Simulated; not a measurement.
# SiH3 (doublet): PBE, r2SCAN, PBE0, B3LYP, r2SCAN0, wB97X-V over vertical spin and charge gaps and displaced geometries, cc-pVTZ, part 2 of 3

Gaussian basis; cc-pVTZ, all electrons in the functionals. The steps go on from the part before.

## 12. r2SCAN, displaced geometry v1

Contents of in.yaml:

```yaml
crystal:
  periodic: [false, false, false]
  atoms:
    - {symbol: Si, position_ang: [0.000393, -0.000301, -0.040857]}
    - {symbol: H, position_ang: [1.414817, -0.001789, 0.400844]}
    - {symbol: H, position_ang: [-0.673625, 1.262946, 0.352142]}
    - {symbol: H, position_ang: [-0.752131, -1.252768, 0.385475]}
basis:
  gaussian: {orbitals: cc-pVTZ}
magnetization: {spin_polarized: true, initial_magnetization: 1}
hamiltonian: {xc: {name: r2SCAN}}
output: {forces: true}
```

Launch:

```
dft run in.yaml --threads 1 --pin off --events-out ev --progress --plain --max-ram 2393MiB
```

Output:

```text
Functional definition: r2SCAN
  name "r2SCAN"
  cite "Furness, Kaplan, Ning, Perdew & Sun, J. Phys. Chem. Lett. 11, 8208 (2020) doi:10.1021/acs.jpclett.0c02405"
  cite "Furness, Kaplan, Ning, Perdew & Sun, J. Phys. Chem. Lett. 11, 9248 (2020) doi:10.1021/acs.jpclett.0c03077"
  parent r2scan
  parameter k0 = 0.174
  parameter k1 = 0.065
  parameter a1 = 4.9479
  exchange = r2scan_x(k0 = k0, k1 = k1, a1 = a1)
  correlation = r2scan_c
455 factors; their error is unknown
mean field evaluation 1: about -7923.7321 eV, gradient 7.9e0 eV
mean field evaluation 2: about -7924.1554 eV, gradient 3.4e0 eV
mean field evaluation 4: about -7924.2462 eV, gradient 1.1e-1 eV
mean field evaluation 8: about -7924.2229 eV, gradient 2.5e-2 eV
mean field -7924.22292009 eV, -291.2098210820 hartree, gradient 7.8e-5 eV, S^2 0.755588; 0 other end points of the search recorded, 0 dependent functions left out
the calculation of the forces begins
reference -7924.22293126 eV, -291.2098214927 hartree; 9, 8 occupied and 67, 68 virtual orbitals, 455 factors
Total energy: -7924.22293126 eV, -291.2098214927 hartree
Atom 0 at     0.000393    -0.000301    -0.040857 Å, force    -0.273716    -0.433148    -0.005449 eV/Å
Atom 1 at     1.414817    -0.001789     0.400844 Å, force     0.059499    -0.060117     0.055571 eV/Å
Atom 2 at    -0.673625     1.262946     0.352142 Å, force    -0.075789    -0.036008     0.048594 eV/Å
Atom 3 at    -0.752131    -1.252768     0.385475 Å, force     0.290006     0.529273    -0.098716 eV/Å
Dipole moment:    -0.000322     0.002729     0.000562 e Å
```

Wall time 2.6 s (1 thread of Arm Neoverse V1, shared host).

From the report: ⟨S²⟩ of the determinant 0.756 (pure doublet: 0.75).

From charge 0, doublet: +0.015 eV.

## 13. r2SCAN, displaced geometry v2

Contents of in.yaml:

```yaml
crystal:
  periodic: [false, false, false]
  atoms:
    - {symbol: Si, position_ang: [0.008458, 0.003016, -0.044924]}
    - {symbol: H, position_ang: [1.258842, 0.026045, 0.419525]}
    - {symbol: H, position_ang: [-0.800944, 1.199046, 0.405255]}
    - {symbol: H, position_ang: [-0.693565, -1.309124, 0.426999]}
basis:
  gaussian: {orbitals: cc-pVTZ}
magnetization: {spin_polarized: true, initial_magnetization: 1}
hamiltonian: {xc: {name: r2SCAN}}
```

Same command.

Output, shortened:

```text
Functional definition: r2SCAN
  name "r2SCAN"
  cite "Furness, Kaplan, Ning, Perdew & Sun, J. Phys. Chem. Lett. 11, 8208 (2020) doi:10.1021/acs.jpclett.0c02405"
  cite "Furness, Kaplan, Ning, Perdew & Sun, J. Phys. Chem. Lett. 11, 9248 (2020) doi:10.1021/acs.jpclett.0c03077"
  parent r2scan
[...]
455 factors; their error is unknown
[...]
mean field -7923.92370385 eV, -291.1988250881 hartree, gradient 1.6e-5 eV, S^2 0.755110; 0 other end points of the search recorded, 0 dependent functions left out
reference -7923.92371522 eV, -291.1988255060 hartree; 9, 8 occupied and 67, 68 virtual orbitals, 455 factors
Total energy: -7923.92371522 eV, -291.1988255060 hartree
```

It took 2.8 s on 1 thread of Arm Neoverse V1, shared host.

From the report: ⟨S²⟩ of the determinant 0.755 (pure doublet: 0.75).

From charge 0, doublet: +0.314 eV.

## 14. PBE0, charge 0, doublet

Contents of in.yaml:

```yaml
crystal:
  periodic: [false, false, false]
  atoms:
    - {symbol: Si, position_ang: [0.000090, -0.000062, -0.043737]}
    - {symbol: H, position_ang: [1.415348, 0.014593, 0.409118]}
    - {symbol: H, position_ang: [-0.721058, 1.220018, 0.403029]}
    - {symbol: H, position_ang: [-0.696788, -1.232882, 0.406559]}
basis:
  gaussian: {orbitals: cc-pVTZ}
magnetization: {spin_polarized: true, initial_magnetization: 1}
hamiltonian: {xc: {name: PBE0}}
output: {forces: true, orbitals: {seedname: orbitals}}
```

The command is unchanged.

Output, shortened:

```text
Functional definition: PBE0
  name "PBE0"
  cite "Adamo & Barone, J. Chem. Phys. 110, 6158 (1999) doi:10.1063/1.478522"
  cite "Perdew, Burke & Ernzerhof, Phys. Rev. Lett. 77, 3865 (1996) doi:10.1103/PhysRevLett.77.3865"
  parent pbe
[...]
464 factors; their error is unknown
[...]
mean field -7921.55380290 eV, -291.1117328344 hartree, gradient 1.1e-5 eV, S^2 0.753023; 0 other end points of the search recorded, 0 dependent functions left out
[...]
Total energy: -7921.55382707 eV, -291.1117337229 hartree
Atom 0 at     0.000090    -0.000062    -0.043737 Å, force     0.000049    -0.000054    -0.037633 eV/Å
Atom 1 at     1.415348     0.014593     0.409118 Å, force     0.042536     0.000439     0.012637 eV/Å
Atom 2 at    -0.721058     1.220018     0.403029 Å, force    -0.021657     0.036632     0.012445 eV/Å
Atom 3 at    -0.696788    -1.232882     0.406559 Å, force    -0.020928    -0.037018     0.012551 eV/Å
Dipole moment:     0.000006    -0.000004    -0.002973 e Å
```

Run time: 1.3 s. Hardware: 1 thread of Arm Neoverse V1, shared host.

From the report: ⟨S²⟩ of the determinant 0.753 (pure doublet: 0.75).

## 15. PBE0, charge 0, quartet

Edit in.yaml of step 14 so:

```diff
@@ -9,4 +9,4 @@
   gaussian: {orbitals: cc-pVTZ}
-magnetization: {spin_polarized: true, initial_magnetization: 1}
+magnetization: {spin_polarized: true, initial_magnetization: 3}
 hamiltonian: {xc: {name: PBE0}}
-output: {forces: true, orbitals: {seedname: orbitals}}
+output: {orbitals: {seedname: orbitals}}
```

Same command.

Output, shortened:

```text
Functional definition: PBE0
  name "PBE0"
  cite "Adamo & Barone, J. Chem. Phys. 110, 6158 (1999) doi:10.1063/1.478522"
  cite "Perdew, Burke & Ernzerhof, Phys. Rev. Lett. 77, 3865 (1996) doi:10.1103/PhysRevLett.77.3865"
  parent pbe
[...]
464 factors; their error is unknown
[...]
mean field -7913.18812667 eV, -290.8042999037 hartree, gradient 5.7e-6 eV, S^2 3.753551; 8 other end points of the search recorded, 0 dependent functions left out
reference -7913.18815277 eV, -290.8043008627 hartree; 10, 7 occupied and 66, 69 virtual orbitals, 464 factors
Total energy: -7913.18815277 eV, -290.8043008627 hartree
```

It took 6 s on 1 thread of Arm Neoverse V1, shared host.

From the report: ⟨S²⟩ of the determinant 3.754 (pure quartet: 3.75).

From charge 0, doublet: +8.366 eV.

## 16. PBE0, charge 1, singlet

Edit in.yaml of step 15 so:

```diff
@@ -9,4 +9,4 @@
   gaussian: {orbitals: cc-pVTZ}
-magnetization: {spin_polarized: true, initial_magnetization: 3}
+total_charge: 1
 hamiltonian: {xc: {name: PBE0}}
-output: {orbitals: {seedname: orbitals}}
+output: {forces: true, orbitals: {seedname: orbitals}}
```

Same command.

Output, shortened:

```text
Functional definition: PBE0
  name "PBE0"
  cite "Adamo & Barone, J. Chem. Phys. 110, 6158 (1999) doi:10.1063/1.478522"
  cite "Perdew, Burke & Ernzerhof, Phys. Rev. Lett. 77, 3865 (1996) doi:10.1103/PhysRevLett.77.3865"
  parent pbe
[...]
464 factors; their error is unknown
[...]
mean field -7912.60895969 eV, -290.7830159097 hartree, gradient 3.0e-5 eV, S^2 0.000000; 0 other end points of the search recorded, 0 dependent functions left out
[...]
Total energy: -7912.60898324 eV, -290.7830167750 hartree
Atom 0 at     0.000090    -0.000062    -0.043737 Å, force    -0.006470     0.004467     3.148575 eV/Å
Atom 1 at     1.415348     0.014593     0.409118 Å, force     0.269549     0.001157    -1.048978 eV/Å
Atom 2 at    -0.721058     1.220018     0.403029 Å, force    -0.133831     0.228747    -1.050132 eV/Å
Atom 3 at    -0.696788    -1.232882     0.406559 Å, force    -0.129248    -0.234372    -1.049465 eV/Å
Dipole moment:     0.000441    -0.000304    -0.214506 e Å
```

Run time: 0.81 s. Hardware: 1 thread of Arm Neoverse V1, shared host.

From charge 0, doublet: +8.945 eV.

## 17. PBE0, charge 1, triplet

Edit in.yaml of step 16 so:

```diff
@@ -10,3 +10,4 @@
 total_charge: 1
+magnetization: {spin_polarized: true, initial_magnetization: 2}
 hamiltonian: {xc: {name: PBE0}}
-output: {forces: true, orbitals: {seedname: orbitals}}
+output: {orbitals: {seedname: orbitals}}
```

The command is unchanged.

Output, shortened:

```text
Functional definition: PBE0
  name "PBE0"
  cite "Adamo & Barone, J. Chem. Phys. 110, 6158 (1999) doi:10.1063/1.478522"
  cite "Perdew, Burke & Ernzerhof, Phys. Rev. Lett. 77, 3865 (1996) doi:10.1103/PhysRevLett.77.3865"
  parent pbe
[...]
464 factors; their error is unknown
[...]
mean field -7908.97768215 eV, -290.6495689213 hartree, gradient 7.8e-6 eV, S^2 2.006268; 5 other end points of the search recorded, 0 dependent functions left out
reference -7908.97770731 eV, -290.6495698458 hartree; 9, 7 occupied and 67, 69 virtual orbitals, 464 factors
Total energy: -7908.97770731 eV, -290.6495698458 hartree
```

Run time: 4.7 s. Hardware: 1 thread of Arm Neoverse V1, shared host.

From the report: ⟨S²⟩ of the determinant 2.006 (pure triplet: 2.00).

From charge 0, doublet: +12.576 eV.

## 18. PBE0, displaced geometry v1

Contents of in.yaml:

```yaml
crystal:
  periodic: [false, false, false]
  atoms:
    - {symbol: Si, position_ang: [0.000393, -0.000301, -0.040857]}
    - {symbol: H, position_ang: [1.414817, -0.001789, 0.400844]}
    - {symbol: H, position_ang: [-0.673625, 1.262946, 0.352142]}
    - {symbol: H, position_ang: [-0.752131, -1.252768, 0.385475]}
basis:
  gaussian: {orbitals: cc-pVTZ}
magnetization: {spin_polarized: true, initial_magnetization: 1}
hamiltonian: {xc: {name: PBE0}}
output: {forces: true, orbitals: {seedname: orbitals}}
```

Same command.

Output, shortened:

```text
Functional definition: PBE0
  name "PBE0"
  cite "Adamo & Barone, J. Chem. Phys. 110, 6158 (1999) doi:10.1063/1.478522"
  cite "Perdew, Burke & Ernzerhof, Phys. Rev. Lett. 77, 3865 (1996) doi:10.1103/PhysRevLett.77.3865"
  parent pbe
[...]
464 factors; their error is unknown
[...]
mean field -7921.53822067 eV, -291.1111601981 hartree, gradient 6.2e-5 eV, S^2 0.753203; 0 other end points of the search recorded, 0 dependent functions left out
[...]
Total energy: -7921.53824470 eV, -291.1111610813 hartree
Atom 0 at     0.000393    -0.000301    -0.040857 Å, force    -0.277393    -0.440060    -0.070408 eV/Å
Atom 1 at     1.414817    -0.001789     0.400844 Å, force     0.084182    -0.059298     0.078407 eV/Å
Atom 2 at    -0.673625     1.262946     0.352142 Å, force    -0.086900    -0.013745     0.070460 eV/Å
Atom 3 at    -0.752131    -1.252768     0.385475 Å, force     0.280110     0.513103    -0.078458 eV/Å
Dipole moment:    -0.000425     0.002819     0.008049 e Å
```

It took 1.3 s on 1 thread of Arm Neoverse V1, shared host.

From the report: ⟨S²⟩ of the determinant 0.753 (pure doublet: 0.75).

From charge 0, doublet: +0.016 eV.

## 19. PBE0, displaced geometry v2

Contents of in.yaml:

```yaml
crystal:
  periodic: [false, false, false]
  atoms:
    - {symbol: Si, position_ang: [0.008458, 0.003016, -0.044924]}
    - {symbol: H, position_ang: [1.258842, 0.026045, 0.419525]}
    - {symbol: H, position_ang: [-0.800944, 1.199046, 0.405255]}
    - {symbol: H, position_ang: [-0.693565, -1.309124, 0.426999]}
basis:
  gaussian: {orbitals: cc-pVTZ}
magnetization: {spin_polarized: true, initial_magnetization: 1}
hamiltonian: {xc: {name: PBE0}}
output: {orbitals: {seedname: orbitals}}
```

Launched as before.

Output, shortened:

```text
Functional definition: PBE0
  name "PBE0"
  cite "Adamo & Barone, J. Chem. Phys. 110, 6158 (1999) doi:10.1063/1.478522"
  cite "Perdew, Burke & Ernzerhof, Phys. Rev. Lett. 77, 3865 (1996) doi:10.1103/PhysRevLett.77.3865"
  parent pbe
[...]
464 factors; their error is unknown
[...]
mean field -7921.23631430 eV, -291.1000653436 hartree, gradient 3.8e-5 eV, S^2 0.752953; 0 other end points of the search recorded, 0 dependent functions left out
reference -7921.23633836 eV, -291.1000662280 hartree; 9, 8 occupied and 67, 68 virtual orbitals, 464 factors
Total energy: -7921.23633836 eV, -291.1000662280 hartree
```

Wall time 1.1 s (1 thread of Arm Neoverse V1, shared host).

From the report: ⟨S²⟩ of the determinant 0.753 (pure doublet: 0.75).

From charge 0, doublet: +0.317 eV.

## 20. B3LYP, charge 0, doublet

Contents of in.yaml:

```yaml
crystal:
  periodic: [false, false, false]
  atoms:
    - {symbol: Si, position_ang: [0.000090, -0.000062, -0.043737]}
    - {symbol: H, position_ang: [1.415348, 0.014593, 0.409118]}
    - {symbol: H, position_ang: [-0.721058, 1.220018, 0.403029]}
    - {symbol: H, position_ang: [-0.696788, -1.232882, 0.406559]}
basis:
  gaussian: {orbitals: cc-pVTZ}
magnetization: {spin_polarized: true, initial_magnetization: 1}
hamiltonian: {xc: {name: B3LYP}}
```

Same command.

Output, shortened:

```text
Functional definition: B3LYP
  name "B3LYP"
  cite "Stephens, Devlin, Chabalowski & Frisch, J. Phys. Chem. 98, 11623 (1994) doi:10.1021/j100096a001"
  cite "Becke, Phys. Rev. A 38, 3098 (1988) doi:10.1103/PhysRevA.38.3098"
  cite "Lee, Yang & Parr, Phys. Rev. B 37, 785 (1988) doi:10.1103/PhysRevB.37.785"
  cite "Vosko, Wilk & Nusair, Can. J. Phys. 58, 1200 (1980) doi:10.1139/p80-159"
[...]
464 factors; their error is unknown
[...]
mean field -7925.72856142 eV, -291.2651523803 hartree, gradient 6.3e-5 eV, S^2 0.751930; 0 other end points of the search recorded, 0 dependent functions left out
reference -7925.72875827 eV, -291.2651596146 hartree; 9, 8 occupied and 67, 68 virtual orbitals, 464 factors
Total energy: -7925.72875827 eV, -291.2651596146 hartree
```

Run time: 1.1 s. Hardware: 1 thread of Arm Neoverse V1, shared host.

From the report: ⟨S²⟩ of the determinant 0.752 (pure doublet: 0.75).

## 21. B3LYP, charge 0, quartet

Edit in.yaml of step 20 so:

```diff
@@ -9,3 +9,3 @@
   gaussian: {orbitals: cc-pVTZ}
-magnetization: {spin_polarized: true, initial_magnetization: 1}
+magnetization: {spin_polarized: true, initial_magnetization: 3}
 hamiltonian: {xc: {name: B3LYP}}
```

The command is unchanged.

Output, shortened:

```text
Functional definition: B3LYP
  name "B3LYP"
  cite "Stephens, Devlin, Chabalowski & Frisch, J. Phys. Chem. 98, 11623 (1994) doi:10.1021/j100096a001"
  cite "Becke, Phys. Rev. A 38, 3098 (1988) doi:10.1103/PhysRevA.38.3098"
  cite "Lee, Yang & Parr, Phys. Rev. B 37, 785 (1988) doi:10.1103/PhysRevB.37.785"
  cite "Vosko, Wilk & Nusair, Can. J. Phys. 58, 1200 (1980) doi:10.1139/p80-159"
[...]
464 factors; their error is unknown
[...]
mean field -7917.20959119 eV, -290.9520859988 hartree, gradient 1.0e-6 eV, S^2 3.753293; 11 other end points of the search recorded, 0 dependent functions left out
reference -7917.20979274 eV, -290.9520934057 hartree; 10, 7 occupied and 66, 69 virtual orbitals, 464 factors
Total energy: -7917.20979274 eV, -290.9520934057 hartree
```

Run time: 8 s. Hardware: 1 thread of Arm Neoverse V1, shared host.

From the report: ⟨S²⟩ of the determinant 3.753 (pure quartet: 3.75).

From charge 0, doublet: +8.519 eV.

## 22. B3LYP, charge 1, singlet

Edit in.yaml of step 21 so:

```diff
@@ -9,3 +9,3 @@
   gaussian: {orbitals: cc-pVTZ}
-magnetization: {spin_polarized: true, initial_magnetization: 3}
+total_charge: 1
 hamiltonian: {xc: {name: B3LYP}}
```

Same command.

Output, shortened:

```text
Functional definition: B3LYP
  name "B3LYP"
  cite "Stephens, Devlin, Chabalowski & Frisch, J. Phys. Chem. 98, 11623 (1994) doi:10.1021/j100096a001"
  cite "Becke, Phys. Rev. A 38, 3098 (1988) doi:10.1103/PhysRevA.38.3098"
  cite "Lee, Yang & Parr, Phys. Rev. B 37, 785 (1988) doi:10.1103/PhysRevB.37.785"
  cite "Vosko, Wilk & Nusair, Can. J. Phys. 58, 1200 (1980) doi:10.1139/p80-159"
[...]
464 factors; their error is unknown
[...]
mean field -7916.82676889 eV, -290.9380175387 hartree, gradient 2.8e-5 eV, S^2 0.000000; 0 other end points of the search recorded, 0 dependent functions left out
reference -7916.82696466 eV, -290.9380247332 hartree; 8, 8 occupied and 68, 68 virtual orbitals, 464 factors
Total energy: -7916.82696466 eV, -290.9380247332 hartree
```

Run time: 0.63 s. Hardware: 1 thread of Arm Neoverse V1, shared host.

From charge 0, doublet: +8.902 eV.

[end of part 2 of 3]
